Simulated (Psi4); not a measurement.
# BLYP/cc-pVDZ run of C3H2N2 (SMILES N#CCC#N)

What is the energy change on altering one bond length of C3H2N2 at BLYP/cc-pVDZ? 

The results are computed with Psi4 1.11.

**The experiment to reproduce.**

From NIST CCCBDB, for the gas: dipole moment 3.73 D.

The results are compared with them further down.

## (1) The system as given

C3H2N2: 7 atoms, total charge 0, spin state singlet. As SMILES, `N#CCC#N`. Geometry: relaxed at PBE0-D4/def2-TZVP.

Bond lengths: N1–C2 1.147 Å, C2–C3 1.458 Å, C3–C4 1.458 Å, C4–N5 1.147 Å, C3–H6 1.094 Å, C3–H7 1.094 Å. Angles: N1–C2–C3 178.6°, C2–C3–C4 112.8°, C3–C4–N5 178.6°, C2–C3–H6 109.1°, C2–C3–H7 109.1°, C4–C3–H6 109.1°, C4–C3–H7 109.1°, H6–C3–H7 107.4°.

## (2) A single-point energy at BLYP/cc-pVDZ

Input file c3h2n2.in:

```
memory 2200 MB

molecule geom {
  0 1
  N     -0.585650    -2.221530     0.657900
  C     -0.391150    -1.105540     0.475580
  C     -0.162590     0.319800     0.272420
  C      0.648110     0.600020    -0.906290
  N      1.284310     0.847250    -1.828590
  H      0.334090     0.732850     1.155760
  H     -1.127130     0.827150     0.173200
  symmetry c1
  no_reorient
  no_com
}

set {
  basis                cc-pVDZ
  reference            rks
  puream               true
  e_convergence        1e-09
  d_convergence        1e-08
  scf_type             pk
  dft_radial_points    99
  dft_spherical_points 590
}

result, w = energy("blyp", return_wfn=True)
oeprop(w, "MULLIKEN_CHARGES", "WIBERG_LOWDIN_INDICES", "LOWDIN_CHARGES", title="BLYP")
print_variables()
```

Command:

```sh
$ psi4 c3h2n2.in c3h2n2.out -n 1
```

c3h2n2.out:

```text
Psi4 1.11 release

   => Loading Basis Set <=

    Name: CC-PVDZ
    Role: ORBITAL
    Keyword: BASIS

         ---------------------------------------------------------
                                   SCF
                              RKS Reference
                        1 Threads,   2098 MiB Core
         ---------------------------------------------------------

  ==> Geometry <==

    Molecular point group: c1
    Full point group: C1

    Geometry (in Angstrom), charge = 0, multiplicity = 1:

       Center              X                  Y                   Z               Mass
    ------------   -----------------  -----------------  -----------------  -----------------
         N           -0.585650000000    -2.221530000000     0.657900000000    14.003074004430
         C           -0.391150000000    -1.105540000000     0.475580000000    12.000000000000
         C           -0.162590000000     0.319800000000     0.272420000000    12.000000000000
         C            0.648110000000     0.600020000000    -0.906290000000    12.000000000000
         N            1.284310000000     0.847250000000    -1.828590000000    14.003074004430
         H            0.334090000000     0.732850000000     1.155760000000     1.007825032230
         H           -1.127130000000     0.827150000000     0.173200000000     1.007825032230

  Running in c1 symmetry.

  Rotational constants: A =      0.47201  B =      0.09878  C =      0.08294 [cm^-1]
  Rotational constants: A =  14150.53972  B =   2961.23094  C =   2486.54054 [MHz]
  Nuclear repulsion =  125.494772489757111

  Charge       = 0
  Multiplicity = 1
  Electrons    = 34
  Nalpha       = 17
  Nbeta        = 17

  ==> Algorithm <==

  SCF Algorithm Type is PK.
  DIIS enabled.
  MOM disabled.
  Fractional occupation disabled.
  Guess Type is SAD.
  Energy threshold   = 1.00e-09
  Density threshold  = 1.00e-08
  Integral threshold = 1.00e-12

  ==> Primary Basis <==

  Basis Set: CC-PVDZ
    Blend: CC-PVDZ
    Number of shells: 36
    Number of basis functions: 80
    Number of Cartesian functions: 85
    Spherical Harmonics?: true
    Max angular momentum: 2

  ==> DFT Potential <==

   => LibXC <=

    Version 7.1.2

   => Composite Functional: BLYP <=

    BLYP GGA Exchange-Correlation Functional

    Deriv               =              1
    GGA                 =           TRUE
    Meta                =          FALSE

    Exchange Hybrid     =          FALSE
    MP2 Hybrid          =          FALSE

   => Exchange Functionals <=

    1.0000     XC_GGA_X_B88

   => Correlation Functionals <=

    1.0000     XC_GGA_C_LYP

   => LibXC Density Thresholds  <==

    XC_GGA_C_LYP:  1.00E-14
    XC_GGA_X_B88:  1.00E-15

   => Molecular Quadrature <=

    Radial Scheme          =       TREUTLER
    Pruning Scheme         =           NONE
    Nuclear Scheme         =       TREUTLER

    Blocking Scheme        =         OCTREE
    BS radius alpha        =              1
    Pruning alpha          =              1
    Radial Points          =             99
    Spherical Points       =            590
    Total Points           =         385542
    Total Blocks           =           2803
    Max Points             =            256
    Max Functions          =             80
    Weights Tolerance      =       1.00E-15

  ==> Integral Setup <==

  Using in-core PK algorithm.
   Calculation information:
      Number of atoms:                   7
      Number of AO shells:              36
      Number of primitives:            120
      Number of atomic orbitals:        85
      Number of basis functions:        80

      Integral cutoff                 1.00e-12
      Number of threads:                 1

  Performing in-core PK
  Using 10500840 doubles for integral storage.
  We computed 213057 shell quartets total.
  Whereas there are 222111 unique shell quartets.

  ==> DiskJK: Disk-Based J/K Matrices <==

    J tasked:                  Yes
    K tasked:                   No
    wK tasked:                  No
    Memory [MiB]:              769
    Schwarz Cutoff:          1E-12

  Cached 100.0% of DFT collocation blocks in 0.785 [GiB].

  Minimum eigenvalue in the overlap matrix is 2.2288173891E-03.
  Reciprocal condition number of the overlap matrix is 4.3985452376E-04.
    Using symmetric orthogonalization.

  ==> Pre-Iterations <==

  SCF Guess: Superposition of Atomic Densities via on-the-fly atomic UHF (no occupation information).

   -------------------------
    Irrep   Nso     Nmo
   -------------------------
     A         80      80
   -------------------------
    Total      80      80
   -------------------------

  ==> Iterations <==

                        Total Energy        Delta E     RMS |[F,P]|

   @RKS iter SAD:  -224.28292289778275   -2.24283e+02   0.00000e+00
   @RKS iter   1:  -224.58088162945478   -2.97959e-01   1.01927e-02 ADIIS/DIIS
   @RKS iter   2:  -223.92262568269047    6.58256e-01   1.72918e-02 ADIIS/DIIS
   @RKS iter   3:  -224.69708896563864   -7.74463e-01   8.51113e-03 ADIIS/DIIS
   @RKS iter   4:  -224.92461649709469   -2.27528e-01   7.03627e-04 ADIIS/DIIS
   @RKS iter   5:  -224.92590837578973   -1.29188e-03   3.44151e-04 ADIIS/DIIS
   @RKS iter   6:  -224.92625390712200   -3.45531e-04   7.06269e-05 DIIS
   @RKS iter   7:  -224.92627320730031   -1.93002e-05   1.56088e-05 DIIS
   @RKS iter   8:  -224.92627396068488   -7.53385e-07   2.85064e-06 DIIS
   @RKS iter   9:  -224.92627398454232   -2.38574e-08   5.67907e-07 DIIS
   @RKS iter  10:  -224.92627398484603   -3.03714e-10   4.94291e-07 DIIS
   @RKS iter  11:  -224.92627398552298   -6.76948e-10   7.86193e-08 DIIS
   @RKS iter  12:  -224.92627398554049   -1.75078e-11   1.08348e-08 DIIS
   @RKS iter  13:  -224.92627398554134   -8.52651e-13   3.57523e-10 DIIS
  Energy and wave function converged.

  ==> Post-Iterations <==

   Electrons on quadrature grid:
      Ntotal   =   34.0000002705 ; deviation = 2.705e-07

    Orbital Energies [Eh]
    ---------------------

    Doubly Occupied:

       1A    -14.044546     2A    -14.044537     3A    -10.036232
       4A     -9.988772     5A     -9.988738     6A     -0.853504
       7A     -0.841526     8A     -0.760017     9A     -0.536779
      10A     -0.491049    11A     -0.466587    12A     -0.332062
      13A     -0.326474    14A     -0.323138    15A     -0.316991
      16A     -0.309537    17A     -0.303931

    Virtual:

      18A     -0.038811    19A     -0.028579    20A     -0.005004
      21A      0.001189    22A      0.008954    23A      0.082233
      24A      0.113257    25A      0.155919    26A      0.225427
      27A      0.268531    28A      0.396918    29A      0.416197
      30A      0.435568    31A      0.445767    32A      0.458017
      33A      0.502504    34A      0.538769    35A      0.553514
      36A      0.604328    37A      0.625245    38A      0.631537
      39A      0.653352    40A      0.746116    41A      0.770903
      42A      0.772145    43A      0.805590    44A      0.833929
      45A      0.873049    46A      0.907034    47A      0.950247
      48A      0.978722    49A      0.995868    50A      1.025866
      51A      1.087712    52A      1.194664    53A      1.322551
      54A      1.331966    55A      1.360858    56A      1.382873
      57A      1.447477    58A      1.492847    59A      1.628391
      60A      1.638134    61A      1.667687    62A      1.710424
      63A      1.727246    64A      1.788037    65A      1.812784
      66A      1.836861    67A      1.844615    68A      1.897571
      69A      1.915719    70A      2.047546    71A      2.264354
      72A      2.269405    73A      2.432605    74A      2.572904
      75A      2.611245    76A      2.658963    77A      2.698928
      78A      2.739392    79A      2.762669    80A      2.780273

    Final Occupation by Irrep:
              A
    DOCC [    17 ]
    NA   [    17 ]
    NB   [    17 ]

  @RKS Final Energy:  -224.92627398554134

   => Energetics <=

    Nuclear Repulsion Energy =            125.4947724897571106
    One-Electron Energy =                -550.8330622487014807
    Two-Electron Energy =                 231.0858648128246671
    DFT Exchange-Correlation Energy =     -30.6738490394216470
    Empirical Dispersion Energy =           0.0000000000000000
    VV10 Nonlocal Energy =                  0.0000000000000000
    Total Energy =                       -224.9262739855413429

Computation Completed

Properties will be evaluated at   0.000000,   0.000000,   0.000000 [a0]

Properties computed using the SCF density matrix

 Multipole Moments:

 ------------------------------------------------------------------------------------
     Multipole            Electronic (a.u.)      Nuclear  (a.u.)        Total (a.u.)
 ------------------------------------------------------------------------------------

 L = 1.  Multiply by 2.5417464519 to convert [e a0] to [Debye]
 Dipole X            :         -9.3087499            8.8133047           -0.4954451
 Dipole Y            :         18.3114238          -17.3368766            0.9745472
 Dipole Z            :         15.5995402          -14.7693624            0.8301778
 Magnitude           :                                                    1.3727357

 ------------------------------------------------------------------------------------

	total time  =         16 seconds =       0.27 minutes

Properties will be evaluated at   0.000000,   0.000000,   0.000000 [a0]

Properties computed using the BLYP density matrix

  Mulliken Charges: (a.u.)
   Center  Symbol    Alpha    Beta     Spin     Total
       1     N     3.51835  3.51835  0.00000 -0.03671
       2     C     3.06100  3.06100  0.00000 -0.12199
       3     C     2.93532  2.93532  0.00000  0.12937
       4     C     3.06100  3.06100  0.00000 -0.12200
       5     N     3.51835  3.51835  0.00000 -0.03671
       6     H     0.45299  0.45299  0.00000  0.09402
       7     H     0.45299  0.45299  0.00000  0.09402

   Total alpha = 17.00000, Total beta = 17.00000, Total charge =  0.00000

  Lowdin Charges: (a.u.)
   Center  Symbol    Alpha    Beta     Spin     Total
       1     N     3.47859  3.47859  0.00000  0.04283
       2     C     3.04476  3.04476  0.00000 -0.08951
       3     C     3.03916  3.03916  0.00000 -0.07833
       4     C     3.04476  3.04476  0.00000 -0.08951
       5     N     3.47859  3.47859  0.00000  0.04282
       6     H     0.45707  0.45707  0.00000  0.08585
       7     H     0.45708  0.45708  0.00000  0.08585

  Total alpha = 17.00000, Total beta = 17.00000, Total charge =  0.00000

  Wiberg Bond Indices using Orthogonal Lowdin Orbitals:

  Irrep: 1 Size: 7 x 7

                 1                   2                   3                   4                   5

    1     0.00000000000000     3.30062998238583     0.14765730914362     0.02604699521126     0.00916160284435
    2     3.30062998238583     0.00000000000000     1.14440511567215     0.09970063831120     0.02604760978138
    3     0.14765730914362     1.14440511567215     0.00000000000000     1.14440437365751     0.14765598260863
    4     0.02604699521126     0.09970063831120     1.14440437365751     0.00000000000000     3.30062899481160
    5     0.00916160284435     0.02604760978138     0.14765598260863     3.30062899481160     0.00000000000000
    6     0.02380990753114     0.06606638701656     0.88041336101015     0.06606630681439     0.02380927674501
    7     0.02380848812971     0.06606465611375     0.88041903023562     0.06606530913076     0.02380836792973

                 6                   7

    1     0.02380990753114     0.02380848812971
    2     0.06606638701656     0.06606465611375
    3     0.88041336101015     0.88041903023562
    4     0.06606630681439     0.06606530913076
    5     0.02380927674501     0.02380836792973
    6     0.00000000000000     0.03762397425376
    7     0.03762397425376     0.00000000000000

  Atomic Valences:

 #  #
 Irrep: 1
      1:    3.531114285245910
      2:    4.702914389280869
      3:    4.344955172327671
      4:    4.702912617936707
      5:    3.531111834720693
      6:    1.097789213370998
      7:    1.097789825793331

  Variable Map:
  ----------------------------------------------------------------------------
  "CURRENT ENERGY"              =>    -224.926273985541
  "CURRENT REFERENCE ENERGY"    =>    -224.926273985541
  "DD SOLVATION ENERGY"         =>       0.000000000000
  "DFT FUNCTIONAL TOTAL ENERGY" =>    -224.926273985541
  "DFT TOTAL ENERGY"            =>    -224.926273985541
  "DFT VV10 ENERGY"             =>       0.000000000000
  "DFT XC ENERGY"               =>     -30.673849039422
  "GRID ELECTRONS ALPHA"        =>      17.000000135231
  "GRID ELECTRONS BETA"         =>      17.000000135231
  "GRID ELECTRONS TOTAL"        =>      34.000000270462
  "NUCLEAR REPULSION ENERGY"    =>     125.494772489757
  "ONE-ELECTRON ENERGY"         =>    -550.833062248701
  "PCM POLARIZATION ENERGY"     =>       0.000000000000
  "PE ENERGY"                   =>       0.000000000000
  "SCF ITERATION ENERGY"        =>    -224.926273985541
  "SCF ITERATIONS"              =>      13.000000000000
  "SCF TOTAL ENERGY"            =>    -224.926273985541
  "TWO-ELECTRON ENERGY"         =>     231.085864812825
  "XC GRID RADIAL POINTS"       =>      99.000000000000
  "XC GRID SPHERICAL POINTS"    =>     590.000000000000
  "XC GRID TOTAL POINTS"        =>  385542.000000000000

  Array Variable Map:
  ----------------------------------------------------------------------------
  "CURRENT DIPOLE"              =>      -0.495445149287 ... 0.830177753433 1 by 3
  "SCF DIPOLE"                  =>      -0.495445149287 ... 0.830177753433 1 by 3
  "SCF TOTAL ENERGIES"          =>    -224.282922897783 ... -224.926273985541 1 by 14

    Psi4 run time: 0:00:16.92
```

Wall time 19 s (1 thread of AMD EPYC 7R43 (Zen 3), shared host); peak memory 1.1 GiB.

[end of part 1 of 2]
